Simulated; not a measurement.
According to the unnamed program at the PBE+D3(BJ) level (PAW), Rh in the fcc (Cu type) structure (Fm-3m) relaxes to a = 3.793 Å. Rh has 12 nearest neighbours from 2.68 Å (cuboctahedral).

Electronic character: metallic (no gap).

An equation-of-state fit gives a bulk modulus of 281 GPa. The relaxed-ion elastic constants in GPa are C11 = 448, C12 = 198, C44 = 205. The elastic constants imply a Debye temperature near 507 K.

Measured, for comparison: a (Å) 3.794 [static lattice; 0 K; as given in Daniel Mejia-Rodriguez, S. B. Trickey, Physical review. B. (2018), arXiv:1807.09216] against 3.793; B₀ (GPa) 271 [static lattice; 0 K; as given in H. Levämäki, M. P. J. Punkkinen, K. Kokko et al., Physical Review B (2014), arXiv:1402.3671] against 281; C11 (GPa) 413 [temperature not stated; as given in Michael J. Mehl, Dimitrios A. Papaconstantopoulos, Physical review. B, Condensed matter (1996), arXiv:mtrl-th/9602003] against 448. The calculation is for a static lattice.

Symmetry was held in the PBE+D3(BJ) relaxation. No spin polarisation was allowed. The pairwise dispersion correction was not fitted to metals. As this level gives no gap, shear constants depend on the k-mesh and smearing (Fermi–Dirac, 0.1 eV here). On the denser mesh and wider smearing of the elastic run this cell carries a stress of 0.4 GPa. Spin–orbit coupling is left out wherever it is not named.

Potentials: the later of the program's two PAW sets.
